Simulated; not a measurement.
## C: computed property card

C:
```
CELL_PARAMETERS angstrom
      0.00000     1.78578     1.78578
      1.78578     0.00000     1.78578
      1.78578     1.78578     0.00000
ATOMIC_POSITIONS crystal
  C  0.75000 0.75000 0.75000
  C  0.50000 0.50000 0.50000
```

Space group Fd-3m (No. 227), diamond; conventional cell a = 3.5716 Å, b = 3.5716 Å, c = 3.5716 Å, α = 90.00°, β = 90.00°, γ = 90.00°.

Method: DFT-PBE with PAW potentials. Geometry: relaxed at this level of theory. Other levels are named where they apply.

### Cell and energy

```yaml
volume_per_atom: 5.69 Å³
density: 3.50 g/cm³
```

### Electronic structure

```yaml
band_gap: 4.13 eV (indirect)
valence_band_maximum: at Γ
conduction_band_minimum: on the Γ–X line, 73 % of the way from Γ (6 equivalent valleys)
smallest_direct_gap_on_the_standard_path: 5.58 eV
electron_effective_mass: 0.29, 0.29, 1.6 mₑ (principal values)
Hole effective mass, band 1 of 3 at the edge: 0.51 along [100], 2.1 along [110], 0.69 along [111] (mₑ)
Hole effective mass, band 2 of 3 at the edge: 0.30 along [100], 0.30 along [110], 0.69 along [111] (mₑ)
Hole effective mass, band 3 of 3 at the edge: 0.30 along [100], 0.21 along [110], 0.17 along [111] (mₑ)
HSE06 gap on the PBE cell: 5.28 eV
```

### Mechanics

```yaml
Bulk modulus (Birch–Murnaghan fit): 432 GPa
Pressure derivative B′: 3.7
```

Measured values beside these (the calculation is for a static lattice, so differences also hold thermal and zero-point effects unless the basis says static lattice):

| quantity | measured | PBE | basis and source |
|---|---|---|---|
| gap (eV) | 5.48 | 4.13; HSE06 5.28 | 0 K or low temperature; as given in arXiv:1206.3780 |
| a (Å) | 3.553 | 3.572 | static lattice; 0 K; static lattice: zero-point anharmonic expansion removed; as given in Daniel Mejia-Rodriguez, S. B. Trickey, Physical review. B. (2018), arXiv:1807.09216 |
| B₀ (GPa) | 455 | 432 | static lattice; 0 K; 0 K value with the zero-point phonon effect removed; as given in Daniel Mejia-Rodriguez, S. B. Trickey, Physical review. B. (2018), arXiv:1807.09216 |

The cell was relaxed with PBE under the symmetry of its start. The volume moved by -26 % from the start of the relaxation.

Potentials: the later of the program's two PAW sets.
